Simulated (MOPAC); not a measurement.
Job for MOPAC: AM1 on CHN (SMILES C#N).

```
AM1 1SCF PRECISE CHARGE=0 THREADS=1
CHN

C     -0.10278605 1     0.99551745 1     3.05019412 1
N     -0.16310760 1     0.34697049 1     2.10989060 1
H     -0.04639318 1     1.60010089 1     3.92788695 1
```

It printed:

```
*******************************************************************************
 **                                                                           **
 **                              MOPAC v23.2.5                                **
 **                                                                           **
 *******************************************************************************
 ** MOPAC's Digital Object Identifier: https://doi.org/10.5281/zenodo.6511958 **
 **                                                                           **
 ** Please cite the open-source release paper for use of this MOPAC version:  **
 ** J. E. Moussa and J. J. P. Stewart (2026)                                  **
 ** MOPAC: An open-source semiempirical molecular orbital program             **
 ** J. Open Source Softw., 11(119), 8025, https://doi.org/10.21105/joss.08025 **
 *******************************************************************************

                              AM1 CALCULATION RESULTS

 *******************************************************************************
 *  AM1        - The AM1 Hamiltonian to be used
 *
 *
 *
 *                 CHARGE ON SYSTEM = 0
 *
 *
 *
 *  PRECISE    - TIGHTER CRITERIA TO BE USED
 *  1SCF       - DO 1 SCF AND THEN STOP
 *  THREADS=1  - MULTI-THREADING NOT USED
 *  T=         - A TIME OF 172800.0 SECONDS REQUESTED
 *  DUMP=N     - RESTART FILE WRITTEN EVERY 7200.0 SECONDS REQUESTED
 *******************************************************************************
AM1 1SCF PRECISE CHARGE=0 THREADS=1
 CHN

   ATOM   CHEMICAL          X               Y               Z
  NUMBER   SYMBOL      (ANGSTROMS)     (ANGSTROMS)     (ANGSTROMS)

     1       C         -0.10278605  *   0.99551745  *   3.05019412  *
     2       N         -0.16310760  *   0.34697049  *   2.10989060  *
     3       H         -0.04639318  *   1.60010089  *   3.92788695  *



          CARTESIAN COORDINATES

    NO.       ATOM           X           Y           Z

     1         C         -0.1028      0.9955      3.0502
     2         N         -0.1631      0.3470      2.1099
     3         H         -0.0464      1.6001      3.9279

  H: (AM1): M.J.S. DEWAR ET AL, J. AM. CHEM. SOC. 107 3902-3909 (1985)
  C: (AM1): M.J.S. DEWAR ET AL, J. AM. CHEM. SOC. 107 3902-3909 (1985)
  N: (AM1): M.J.S. DEWAR ET AL, J. AM. CHEM. SOC. 107 3902-3909 (1985)

           Empirical Formula: C H N  =     3 atoms



      MOLECULAR POINT GROUP   :   C*v


      RHF CALCULATION, NO. OF DOUBLY OCCUPIED LEVELS = 5


 -------------------------------------------------------------------------------
 AM1 1SCF PRECISE CHARGE=0 THREADS=1
 CHN



     1SCF WAS SPECIFIED, SO BFGS WAS NOT USED
     SCF FIELD WAS ACHIEVED


                              AM1 CALCULATION
                                                       MOPAC v23.2.5 Linux




          FINAL HEAT OF FORMATION =         31.44718 KCAL/MOL =     131.57499 KJ/MOL


          COSMO AREA              =         61.00 SQUARE ANGSTROMS
          COSMO VOLUME            =         43.13 CUBIC ANGSTROMS

          IONIZATION POTENTIAL    =         13.859082 EV
          HOMO LUMO ENERGIES (EV) =        -13.859  1.826
          NO. OF FILLED LEVELS    =          5
          MOLECULAR WEIGHT        =         27.0256         POINT GROUP:  C*v

          MOLECULAR DIMENSIONS (Angstroms)

            Atom       Atom       Distance
            H     3    N     2     2.21112
            C     1    N     2     0.00034
            C     1    H     3     0.00000


          SCF CALCULATIONS        =          1





   ATOM   CHEMICAL          X               Y               Z
  NUMBER   SYMBOL      (ANGSTROMS)     (ANGSTROMS)     (ANGSTROMS)

     1       C         -0.10278605  *   0.99551745  *   3.05019412  *
     2       N         -0.16310760  *   0.34697049  *   2.10989060  *
     3       H         -0.04639318  *   1.60010089  *   3.92788695  *

                             CARTESIAN COORDINATES

   1    C       -0.102786050     0.995517450     3.050194120
   2    N       -0.163107600     0.346970490     2.109890600
   3    H       -0.046393180     1.600100890     3.927886950


           Empirical Formula: C H N  =     3 atoms



      MOLECULAR POINT GROUP   :   C*v


                  EIGENVALUES
 -36.98992 -21.33072 -13.94116 -13.85909 -13.85908   1.82571   1.82572   3.07912
   6.45735


              NET ATOMIC CHARGES AND DIPOLE CONTRIBUTIONS

  ATOM NO.   TYPE          CHARGE      No. of ELECS.   s-Pop       p-Pop
    1          C          -0.188543        4.1885     1.31523     2.87331
    2          N          -0.046768        5.0468     1.81485     3.23192
    3          H           0.235311        0.7647     0.76469
 DIPOLE           X         Y         Z       TOTAL
 POINT-CHG.     0.077     0.829     1.203     1.463
 HYBRID         0.047     0.501     0.726     0.883
 SUM            0.124     1.330     1.929     2.346


          ATOMIC ORBITAL ELECTRON POPULATIONS

     Atom    s        px        py        pz
    1  C   1.31523   0.94985   0.95747   0.96599
    2  N   1.81485   1.05044   1.07625   1.10522
    3  H   0.76469

 **********************
 *                    *
 * JOB ENDED NORMALLY *
 *                    *
 **********************




 == MOPAC DONE ==
```

The run finished.

Cost: roughly 0.03 core-seconds.
